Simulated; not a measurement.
In DFT-r²SCAN with PAW potentials, SiNi2 in the orthorhombic phase (Pnma; Ni on 4c, Ni on 4c, Si on 4c) relaxes to a = 4.947 Å, b = 3.693 Å, c = 7.002 Å. Against the elements it lies at -530 meV/atom, with no fitted shifts.

Electronic character: metallic (no gap). The magnetic state found is non-magnetic (starting moments vanished).

Bader charges are Ni -0.37 to -0.18, Si +0.55 e.

Measured, for comparison: ΔH_f (eV/atom) -0.52 [room temperature; 298 K; as given in Amanda Wang, Ryan Kingsbury, Matthew McDermott et al., Scientific Reports (2021), doi:10.1038/s41598-021-94550-5] against -0.53. The calculation is for a static lattice.

The r²SCAN relaxation kept the symmetry of its start. The workflow began spin-polarised and lost its moments. The references are the lowest solids computed at this level, not always the standard phases.

Potentials: the later of the program's two PAW sets.
